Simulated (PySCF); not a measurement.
# UB3LYP/STO-6G run of CCl3 (SMILES Cl[C](Cl)Cl)

What is the vertical doublet–quartet gap of CCl3 at UB3LYP/STO-6G? The job is set up through a Python script.

The results are computed with PySCF 2.14.0.

7 further runs of the same task are left out: 1 that didn't finish, 6 set aside as unsound or not needed.

## (1) Starting point

The species is CCl3 (4 atoms), meant as a doublet with charge 0. As SMILES, `Cl[C](Cl)Cl`. Geometry: relaxed at GFN2-xTB.

Bond lengths: Cl1–C2 1.710 Å, C2–Cl3 1.710 Å, C2–Cl4 1.710 Å. Angles: Cl1–C2–Cl3 116.2°, Cl1–C2–Cl4 116.3°, Cl3–C2–Cl4 116.1°.

## (2) The energy at UB3LYP/STO-6G

Contents of calc.py:

```python
from pyscf import gto, dft

mol = gto.M(
    atom='''
Cl       0.904330      -0.610000       1.276270
C        0.127080      -0.136620      -0.171570
Cl      -1.468980      -0.709130      -0.392060
Cl       0.437570       1.455750      -0.712630
''',
    basis='sto-6g',
    spin=1,
    max_memory=1860,
    charge=0,
    verbose=3,
)

calc0 = dft.UKS(mol, xc='b3lyp')
calc0.grids.level = 5
calc0.conv_tol = 1e-10
calc0.kernel()
if not calc0.converged:
    calc0 = calc0.newton().run(calc0.mo_coeff, calc0.mo_occ)

etot = calc0.e_tot
print('E = %.10f Eh' % etot)
```

Launch:

```console
OMP_NUM_THREADS=1 python calc.py
```

What it wrote:

```text
WARN: HOMO -0.164351648505078 >= LUMO -0.164351648505112

converged SCF energy = -1413.75851816138  <S^2> = 0.75227196  2S+1 = 2.0022707
E = -1413.7585181614 Eh
```

Run time: 9.3 s. Hardware: 1 thread of Arm Neoverse V1, shared host; peak memory 0.26 GiB.

## (3) The quartet at the same level

Contents of input.py:

```python
from pyscf import gto, dft

mol = gto.M(
    atom=[
    ('Cl', (0.904330, -0.610000, 1.276270)),
    ('C', (0.127080, -0.136620, -0.171570)),
    ('Cl', (-1.468980, -0.709130, -0.392060)),
    ('Cl', (0.437570, 1.455750, -0.712630)),
],
    spin=3,
    charge=0,
    max_memory=1860,
    verbose=4,
    basis='sto-6g',
)

ks = dft.UKS(mol, xc='b3lyp')
ks.grids.level = 5
ks.conv_tol = 1e-10
ks.kernel()
if not ks.converged:
    ks = ks.newton().run(ks.mo_coeff, ks.mo_occ)

e_final = ks.e_tot
print('Final energy', e_final)
```

Launch:

```console
OMP_NUM_THREADS=1 python input.py
```

What it wrote:

```text
PySCF version 2.14.0

[INPUT] num. atoms = 4
[INPUT] num. electrons = 57
[INPUT] charge = 0
[INPUT] spin (= nelec alpha-beta = 2S) = 3
[INPUT] symmetry False subgroup None
[INPUT] Mole.unit = angstrom
[INPUT] Symbol           X                Y                Z      unit          X                Y                Z       unit  Magmom
[INPUT]  1 Cl     0.904330000000  -0.610000000000   1.276270000000 AA    1.708936026228  -1.152732935985   2.411800760999 Bohr   0.0
[INPUT]  2 C      0.127080000000  -0.136620000000  -0.171570000000 AA    0.240146395910  -0.258174383138  -0.324220311192 Bohr   0.0
[INPUT]  3 Cl    -1.468980000000  -0.709130000000  -0.392060000000 AA   -2.775969882464  -1.340061486713  -0.740886024397 Bohr   0.0
[INPUT]  4 Cl     0.437570000000   1.455750000000  -0.712630000000 AA    0.826887460326   2.750968805836  -1.346675528149 Bohr   0.0

nuclear repulsion = 252.705601132611
number of shells = 18
number of NR pGTOs = 192
number of NR cGTOs = 32
basis = sto-6g
ecp = {}

******** <class 'pyscf.dft.uks.UKS'> ********
method = UKS
initial guess = minao
damping factor = 0
level_shift factor = 0
DIIS = <class 'pyscf.scf.diis.CDIIS'>
diis_start_cycle = 1
diis_space = 8
diis_damp = 0
SCF conv_tol = 1e-10
SCF conv_tol_grad = None
SCF max_cycles = 50
direct_scf = True
direct_scf_tol = 1e-13
number electrons alpha = 30  beta = 27
XC library pyscf.dft.libxc version 7.0.0
    S. Lehtola, C. Steigemann, M. J.T. Oliveira, and M. A.L. Marques.,  SoftwareX 7, 1–5 (2018)
XC functionals = b3lyp
    P. J. Stephens, F. J. Devlin, C. F. Chabalowski, and M. J. Frisch.,  J. Phys. Chem. 98, 11623 (1994)
radial grids:
    Treutler-Ahlrichs [JCP 102, 346 (1995); DOI:10.1063/1.469408] (M4) radial grids

becke partition: Becke, JCP 88, 2547 (1988); DOI:10.1063/1.454033
pruning grids: <function nwchem_prune>
grids dens level: 5
symmetrized grids: False
atomic radii adjust function: <function treutler_atomic_radii_adjust>
small_rho_cutoff = 0
Set gradient conv threshold to 1e-05
tot grids = 172128
init E= -1413.66142140647
[... the frontier-level lines of each cycle are left out ...]


cycle= 1 E= -1413.47083832217  delta_E= 0.191  |g|= 0.0942  |ddm|= 3.11


cycle= 2 E= -1413.47279619878  delta_E= -0.00196  |g|= 0.09  |ddm|= 0.311


cycle= 3 E= -1413.47909366184  delta_E= -0.0063  |g|= 0.00858  |ddm|= 0.157


cycle= 4 E= -1413.4789676734  delta_E= 0.000126  |g|= 0.0119  |ddm|= 0.0661


cycle= 5 E= -1413.47918221531  delta_E= -0.000215  |g|= 0.00113  |ddm|= 0.0512


cycle= 6 E= -1413.47918439646  delta_E= -2.18e-06  |g|= 0.000117  |ddm|= 0.0047


cycle= 7 E= -1413.479184328  delta_E= 6.85e-08  |g|= 0.000251  |ddm|= 0.00136


cycle= 8 E= -1413.47918442246  delta_E= -9.45e-08  |g|= 3.31e-05  |ddm|= 0.000987


cycle= 9 E= -1413.47918442516  delta_E= -2.69e-09  |g|= 2.1e-05  |ddm|= 0.000298


cycle= 10 E= -1413.47918442738  delta_E= -2.22e-09  |g|= 5.54e-06  |ddm|= 0.000472


cycle= 11 E= -1413.47918442766  delta_E= -2.86e-10  |g|= 9.52e-07  |ddm|= 0.000184


cycle= 12 E= -1413.47918442769  delta_E= -3.23e-11  |g|= 5.83e-07  |ddm|= 4.29e-05


Extra cycle  E= -1413.4791844277  delta_E= -7.28e-12  |g|= 6.05e-07  |ddm|= 1.16e-05
converged SCF energy = -1413.4791844277  <S^2> = 3.7505077  2S+1 = 4.0002538
Final energy -1413.4791844277004
```

Wall time 11 s (1 thread of Arm Neoverse V1, shared host); peak memory 0.26 GiB.

## (4) Summary of results

At UB3LYP/STO-6G:

```
                                        quantity           value
                           doublet: total energy  -1413.75852 Eh
                          doublet: dipole moment          0.01 D
     doublet: HOMO energy (highest over α and β)        -5.05 eV
      doublet: LUMO energy (lowest over α and β)        -0.89 eV
                                   doublet: ⟨S²⟩           0.752
                           quartet: total energy  -1413.47918 Eh
                          quartet: dipole moment          0.42 D
     quartet: HOMO energy (highest over α and β)         0.27 eV
                                   quartet: ⟨S²⟩           3.751
vertical energy of the quartet above the doublet        7.601 eV
```

In words: At this shape the quartet lies 7.60 eV (175 kcal/mol) above the doublet. In a minimal basis such a difference can be off by several eV, whatever the method.
